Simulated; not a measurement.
# Data sheet: Zr (DFT)

Zr:
```
Zr
1.0
    3.18297     0.00000     0.00000
   -1.59149     2.75653     0.00000
    0.00000     0.00000     5.11557
Zr
2
Cartesian
  0.00000   1.83769   3.83668
  1.59149   0.91884   1.27889
```

Space group P6_3/mmc (No. 194), hcp (Mg type); conventional cell a = b = 3.1830 Å, c = 5.1156 Å, α = β = 90.00°, γ = 120.00°.

Method: PBE+D3(BJ) (plane waves, PAW). Structure relaxed to zero pressure with the same functional. Other levels are named where they apply.

**Cell and energy**

- Volume per atom: 22.44 Å³
- Density: 6.75 g/cm³

**Electronic structure**

Electronic character: metallic (no gap)
Density of states at the Fermi level: 0.89 states/eV per atom (mean over ±0.08 eV)

**Mechanics**

Bulk modulus (Birch–Murnaghan fit): 970 kbar
Pressure derivative B′: 2.9
Elastic constants (relaxed ions, GPa): C11 = 138, C12 = 77.3, C13 = 70.2, C33 = 174, C44 = 24.1
Mechanical stability: stable (all eigenvalues of C positive)
Hill bulk and shear moduli: 98.1 and 30.3 GPa
Young's modulus: 82.3 GPa
Poisson's ratio: 0.36
Debye temperature from the elastic constants: 252 K

Measured values beside these (the calculation is for a static lattice, so differences also hold thermal and zero-point effects unless the basis says static lattice):

```tsv
quantity	measured	PBE+D3(BJ)	basis and source
V (Å³/atom)	23.18	22.44	static lattice; 0 K; as given in K. Lejaeghere, V. Van Speybroeck, G. Van Oost et al., Critical reviews in solid state and materials sciences (2013), arXiv:1204.2733
B₀ (GPa)	95.9	97.0	static lattice; 0 K; zero-point energy and finite temperature contributions removed; sources disagree; as given in Vázquez-Parga, Fernández-Martínez, Viñes, J. Chem. Theory Comput. (2023), doi:10.1021/acs.jctc.3c00612
C11 (GPa)	155	138	0 K or low temperature; 4 K; as given in Emmanuel Clouet, Physical Review B (2012), arXiv:1210.1082
C12 (GPa)	67.2	77.3	0 K or low temperature; 4 K; as given in Emmanuel Clouet, Physical Review B (2012), arXiv:1210.1082
C13 (GPa)	64.6	70.2	0 K or low temperature; 4 K; as given in Emmanuel Clouet, Physical Review B (2012), arXiv:1210.1082
C33 (GPa)	172	174	0 K or low temperature; 4 K; as given in Emmanuel Clouet, Physical Review B (2012), arXiv:1210.1082
C44 (GPa)	36.3	24.1	0 K or low temperature; 4 K; as given in Emmanuel Clouet, Physical Review B (2012), arXiv:1210.1082
```

Symmetry was held in the PBE+D3(BJ) relaxation. The run is not spin-polarised. The pairwise dispersion correction was not fitted to metals. As this level gives no gap, shear constants depend on the k-mesh and smearing (Fermi–Dirac, 0.1 eV here). Axis ratios of metals converge slowly with the k-mesh, so a and c are less sure than the volume. Spin–orbit coupling is left out wherever it is not named.

Potentials: the later of the program's two PAW sets.
